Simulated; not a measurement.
In PBEsol (plane waves, PAW), Al in the fcc (Cu type) structure (Fm-3m) relaxes to a = 4.014 Å. Al has 12 nearest neighbours from 2.84 Å (cuboctahedral).

Electronic character: metallic (no gap).

The bulk modulus is 82.5 GPa. The relaxed-ion elastic constants in GPa are C11 = 119, C12 = 64.1, C44 = 36.7. The elastic constants imply a Debye temperature near 454 K.

Measured, for comparison: a (Å) 4.018 [static lattice; 0 K; as given in Daniel Mejia-Rodriguez, S. B. Trickey, Physical review. B. (2018), arXiv:1807.09216] against 4.014; B₀ (GPa) 80.8 [static lattice; 0 K; as given in H. Levämäki, M. P. J. Punkkinen, K. Kokko et al., Physical Review B (2014), arXiv:1402.3671] against 82.5; C11 (GPa) 114 [0 K or low temperature; 0 K; as given in Changle Li, Song Lu, Levente Vitos, Scripta Materialia (2021), arXiv:2102.01972] against 119. The calculation is for a static lattice.

Symmetry was held in the PBEsol relaxation. As this level gives no gap, shear constants depend on the k-mesh and smearing (Fermi–Dirac, 0.1 eV here).

Potentials: the earlier of the program's two PAW sets. The files were generated under PBE; for other functionals the program regenerates the frozen cores, and for LDA and PBEsol the local potential too.
